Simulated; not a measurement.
# CH5 (doublet): correlated methods under varied settings at distance H1–H2 along a hydrogen transfer = 0.978 Å

What do other methods and options give for CH5 (doublet) at this geometry, and how long do they take?

The runs use an electronic-structure code, Gaussian basis; the settings change from run to run.

14 further runs of the same task are left out: 6 that didn't finish, 8 set aside as unsound or not needed.

**1. The system**

The geometry derives from fragments relaxed apart (PBE0/def2-TZVP) and kept rigid, so it is no stationary point. A hydrogen atom is moved between rigid fragments.

6 atoms, charge 0, spin multiplicity 2.

Atoms are counted from 1 here; the program's logs count them from 0.

Bond lengths: C3–H4 1.080 Å, C3–H5 1.080 Å, C3–H6 1.080 Å. Angles: H4–C3–H5 120.0°, H4–C3–H6 120.0°, H5–C3–H6 120.0°.

**2. BCCD(T) on ROHF/6-31G**

Contents of in.yaml:

```yaml
crystal:
  periodic: [false, false, false]
  atoms:
    - {symbol: H, position_ang: [-2.154662, 0.000000, 0.000000]}
    - {symbol: H, position_ang: [-1.176662, 0.000000, 0.000000]}
    - {symbol: C, position_ang: [0.223338, 0.000000, 0.000000]}
    - {symbol: H, position_ang: [0.223338, -1.080023, 0.000000]}
    - {symbol: H, position_ang: [0.223338, 0.540011, 0.935327]}
    - {symbol: H, position_ang: [0.223338, 0.540012, -0.935327]}
basis:
  gaussian: {orbitals: 6-31G}
magnetization: {spin_polarized: false, initial_magnetization: 1}
hamiltonian: {pseudopotentials: {relativity: scalar}}
correlation: {method: bccd_t, electrons: valence}
scf: {omitted_lower_state_checks: [cluster_reference]}
output: {forces: true}
```

Started as:

```
$ dft run in.yaml --threads 1 --pin off --events-out ev --progress --plain --max-ram 2393MiB
```

Output, cut to the lines that bear on the results:

```text
Functional definition: HF
  name "HF"
  cite "Fock, Z. Phys. 61, 126 (1930) doi:10.1007/BF01340294"
  parent pbe
[...]
287 factors; integrals over basis functions are off by at most 6.0e-4 eV
[...]
mean field -1105.53094009 eV, -40.6275126924 hartree, gradient 9.9e-7 eV, S^2 0.750000; 0 other end points of the search recorded, 0 dependent functions left out
1 core orbitals not correlated: weight in the atoms' cores, before any rotation towards them, 1.000 or more for the frozen orbitals, at most 0.000 for the correlated occupied ones
reference -1105.53094009 eV, -40.6275126924 hartree; 5, 4 occupied and 13, 14 virtual orbitals, 287 factors
second order -2.87173516 eV of doubles, -0.13501322 eV of singles
cycle   1  -3.50340173 eV  change   -4.9e-1 eV  update   6.1e-2
[...]
cycle  12  -3.74244952 eV  change    9.7e-7 eV  update   6.2e-7
perturbative correction -0.05658488 eV, -0.0020794561 hartree
[...]
Total energy: -1109.32997449 eV, -40.7671246315 hartree
Relativity: scalar
Atom 0 at    -2.154662     0.000000     0.000000 Å, force     0.907368     0.000000     0.000000 eV/Å
Atom 1 at    -1.176662     0.000000     0.000000 Å, force    -1.840575    -0.000000     0.000000 eV/Å
Atom 2 at     0.223338     0.000000     0.000000 Å, force    -1.475348    -0.000009     0.000000 eV/Å
Atom 3 at     0.223338    -1.080023     0.000000 Å, force     0.802852    -0.416145    -0.000000 eV/Å
Atom 4 at     0.223338     0.540011     0.935327 Å, force     0.802852     0.208077     0.360403 eV/Å
Atom 5 at     0.223338     0.540012    -0.935327 Å, force     0.802852     0.208077    -0.360403 eV/Å
Dipole moment:     0.089927     0.000000     0.000000 e Å
Checks for a lower state left out: cluster_reference
```

It took 0.66 s on 1 thread of Arm Neoverse V1, shared host.

From the report: correlation -3.7990 eV; largest double amplitude 0.10.

**3. NEVPT2(5,4)/6-31G**

in.yaml: that of step 2 with these lines changed.

```diff
@@ -10,7 +10,5 @@
 basis:
-  gaussian: {orbitals: 6-31G}
+  gaussian: {orbitals: 6-31G, point_charges: [{charge: -1.00, position_ang: [4.569, -0.279, -0.851]}]}
 magnetization: {spin_polarized: false, initial_magnetization: 1}
-hamiltonian: {pseudopotentials: {relativity: scalar}}
-correlation: {method: bccd_t, electrons: valence}
-scf: {omitted_lower_state_checks: [cluster_reference]}
+correlation: {method: sc_nevpt2, electrons: outside_noble_gas, active_space: {window: {electrons: 5, orbitals: 4}, states: [{multiplicity: 2, weights: [0.5, 0.5, 1, 0.5]}, {multiplicity: 4, weights: [1]}], root: 0}}
 output: {forces: true}
```

The command is unchanged.

Output, cut to the lines that bear on the results:

```text
Functional definition: HF
  name "HF"
  cite "Fock, Z. Phys. 61, 126 (1930) doi:10.1007/BF01340294"
  parent pbe
[...]
440 factors; integrals over basis functions are off by at most 1.4e-7 eV
[...]
mean field -1105.19030509 eV, -40.6149945871 hartree, gradient 7.4e-7 eV, S^2 0.750000; 0 other end points of the search recorded, 0 dependent functions left out
reference -1105.19030509 eV, -40.6149945871 hartree; 6, 5 occupied and 13, 14 virtual orbitals, 440 factors
state -1105.75898149 eV, -40.6358930595 hartree
state -1099.54997656 eV, -40.4077163367 hartree
state -1097.39974421 eV, -40.3286967554 hartree
state -1094.23061143 eV, -40.2122332740 hartree
state -1105.75898149 eV, -40.6358930595 hartree; corrected -1108.33006960 eV, -40.7303788047 hartree
state -1099.54997656 eV, -40.4077163367 hartree; corrected -1102.13667934 eV, -40.5027759108 hartree
[...]
state -1097.39974421 eV, -40.3286967554 hartree; corrected -1100.05300929 eV, -40.4262024488 hartree
state -1094.23061143 eV, -40.2122332740 hartree; corrected -1097.99960362 eV, -40.3507411820 hartree
state -1094.49904504 eV, -40.2220980271 hartree; corrected -1096.82160711 eV, -40.3074506088 hartree
[...]
Total energy: -1108.33006960 eV, -40.7303788047 hartree
Atom 0 at    -2.154662     0.000000     0.000000 Å, force     0.583199    -0.003756     0.001995 eV/Å
Atom 1 at    -1.176662     0.000000     0.000000 Å, force    -1.585741     0.018503     0.001340 eV/Å
Atom 2 at     0.223338     0.000000     0.000000 Å, force    -1.732437     0.393480    -0.025317 eV/Å
Atom 3 at     0.223338    -1.080023     0.000000 Å, force     0.933635    -0.269564    -0.023068 eV/Å
Atom 4 at     0.223338     0.540011     0.935327 Å, force     0.890671    -0.041597     0.153670 eV/Å
Atom 5 at     0.223338     0.540012    -0.935327 Å, force     0.920976    -0.094721    -0.105638 eV/Å
Dipole moment:     0.225997    -0.014340    -0.015828 e Å
```

Run time: 0.97 s. Hardware: 1 thread of Arm Neoverse V1, shared host.

From the report: 24 determinants; active occupations (of the averaged states) 1.71, 1.55, 1.28, 0.46.

**4. CCSD(T)/6-31G**

Contents of in.yaml:

```yaml
crystal:
  periodic: [false, false, false]
  atoms:
    - {symbol: H, position_ang: [-2.154662, 0.000000, 0.000000]}
    - {symbol: H, position_ang: [-1.176662, 0.000000, 0.000000]}
    - {symbol: C, position_ang: [0.223338, 0.000000, 0.000000]}
    - {symbol: H, position_ang: [0.223338, -1.080023, 0.000000]}
    - {symbol: H, position_ang: [0.223338, 0.540011, 0.935327]}
    - {symbol: H, position_ang: [0.223338, 0.540012, -0.935327]}
basis:
  gaussian: {orbitals: 6-31G}
magnetization: {spin_polarized: true, initial_magnetization: 1}
hamiltonian: {xc: {name: B3LYP}}
correlation: {method: ccsd_t, electrons: all}
```

The command is unchanged.

Output, cut to the lines that bear on the results:

```text
Functional definition: B3LYP
  name "B3LYP"
  cite "Stephens, Devlin, Chabalowski & Frisch, J. Phys. Chem. 98, 11623 (1994) doi:10.1021/j100096a001"
  cite "Becke, Phys. Rev. A 38, 3098 (1988) doi:10.1103/PhysRevA.38.3098"
  cite "Lee, Yang & Parr, Phys. Rev. B 37, 785 (1988) doi:10.1103/PhysRevB.37.785"
  cite "Vosko, Wilk & Nusair, Can. J. Phys. 58, 1200 (1980) doi:10.1139/p80-159"
[...]
287 factors; integrals over basis functions are off by at most 6.0e-4 eV
[...]
mean field -1115.16960322 eV, -40.9817270294 hartree, gradient 4.3e-6 eV, S^2 0.760947; 0 other end points of the search recorded, 0 dependent functions left out
reference -1105.27270586 eV, -40.6180227597 hartree; 6, 5 occupied and 13, 14 virtual orbitals, 287 factors
second order -2.91718608 eV of doubles, -0.13930412 eV of singles
cycle   1  -3.41880653 eV  change   -3.7e-1 eV  update   5.0e-2
[...]
cycle   9  -3.64400766 eV  change    3.2e-6 eV  update   7.5e-6
perturbative correction -0.06015493 eV, -0.0022106530 hartree
Total energy: -1108.97686846 eV, -40.7541482242 hartree
```

Wall time 0.78 s (1 thread of Arm Neoverse V1, shared host).

From the report: ⟨S²⟩ of the determinant 0.761 (pure doublet: 0.75); correlation -3.7042 eV; T1 0.009; largest double amplitude 0.10. The orbitals are Kohn-Sham ones, so correlation energy and T1 don't compare with those on Hartree-Fock orbitals.

**5. CCSDT on UHF/6-31G**

in.yaml: that of step 4 with these lines changed.

```diff
@@ -12,3 +12,3 @@
 magnetization: {spin_polarized: true, initial_magnetization: 1}
-hamiltonian: {xc: {name: B3LYP}}
-correlation: {method: ccsd_t, electrons: all}
+correlation: {method: ccsdt, electrons: all}
+output: {forces: true}
```

Launched as before.

Output, cut to the lines that bear on the results:

```text
Functional definition: HF
  name "HF"
  cite "Fock, Z. Phys. 61, 126 (1930) doi:10.1007/BF01340294"
  parent pbe
[...]
440 factors; integrals over basis functions are off by at most 1.4e-7 eV
[...]
mean field -1105.47604312 eV, -40.6254952661 hartree, gradient 5.5e-6 eV, S^2 0.806241; 1 other end points of the search recorded, 0 dependent functions left out
reference -1105.47604312 eV, -40.6254952661 hartree; 6, 5 occupied and 13, 14 virtual orbitals, 440 factors
second order -2.72922385 eV of doubles, -0.00000000 eV of singles
cycle   1  -3.16394253 eV  change   -4.3e-1 eV  update   5.7e-2
[...]
cycle  14  -3.51057266 eV  change    8.9e-7 eV  update   3.0e-7
[...]
Total energy: -1108.98661577 eV, -40.7545064316 hartree
Atom 0 at    -2.154662     0.000000     0.000000 Å, force     0.899446     0.000000    -0.000000 eV/Å
Atom 1 at    -1.176662     0.000000     0.000000 Å, force    -1.834495    -0.000000     0.000000 eV/Å
Atom 2 at     0.223338     0.000000     0.000000 Å, force    -1.471408    -0.000009    -0.000000 eV/Å
Atom 3 at     0.223338    -1.080023     0.000000 Å, force     0.802152    -0.420931    -0.000000 eV/Å
Atom 4 at     0.223338     0.540011     0.935327 Å, force     0.802153     0.210470     0.364548 eV/Å
Atom 5 at     0.223338     0.540012    -0.935327 Å, force     0.802153     0.210470    -0.364548 eV/Å
Dipole moment:     0.090064     0.000000     0.000000 e Å
```

It took 6 s on 1 thread of Arm Neoverse V1, shared host.

From the report: ⟨S²⟩ of the determinant 0.806 (pure doublet: 0.75); correlation -3.5106 eV; T1 0.015; largest double amplitude 0.10.

**6. All runs side by side**

| level | correlated | functions | energy (eV) | time |
| --- | --- | --- | --- | --- |
| BCCD(T) on ROHF/6-31G (relativity set) | valence | 19 | -1109.3300 | 0.66 s |
| NEVPT2(5,4)/6-31G (lowest root of an average, beside a point charge) | outside noble gas | 19 | -1108.3301 | 0.97 s |
| CCSD(T)/6-31G (on B3LYP orbitals) | all | 19 | -1108.9769 | 0.78 s |
| CCSDT on UHF/6-31G | all | 19 | -1108.9866 | 6 s |

**7. Results**

```
quantity                                           value
    runs                                               4
quickest  BCCD(T) on ROHF/6-31G (relativity set), 0.66 s
 slowest                         CCSDT on UHF/6-31G, 6 s
```

**Reading.** Total energies in different bases, with other cores or another treatment of relativity can't be set against each other. CCSDT on UHF/6-31G took 9 times as long as BCCD(T) on ROHF/6-31G (relativity set); the jobs differ in more than the method.
